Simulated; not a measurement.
Band gap of zinc-blende BeTe at the measured cell as the share of exact exchange is varied in the screened HSE06 form (plane-wave PAW, no spin–orbit coupling; the standard share is 25 %).

```tsv
exact exchange (%)	gap (eV)
15	2.37
20	2.50
30	2.78
35	2.92
60	3.64
75	4.09
```

Q: Fit a straight line to the open gaps and predict the gap at 50 % exact exchange.

A: With x the share in % and y the gap in eV: means 39.2 and 3.050; Σ(Δx Δy) = 79.5, Σ(Δx²) = 2770, so the slope is 0.0287 eV per %. At x = 50: 3.050 + 0.0287 × (50 − 39.2) = 3.36 eV. The run gives 3.35 eV.

The reference gap, 2.8 eV (measured, temperature not stated, no zero-point or thermal correction, sources range from 2.70 to 2.80; as tabulated in Das et al. (2018), arXiv:1807.05623), is met at about 31 %; that share is tuned to the measurement and also absorbs what the calculation leaves out.
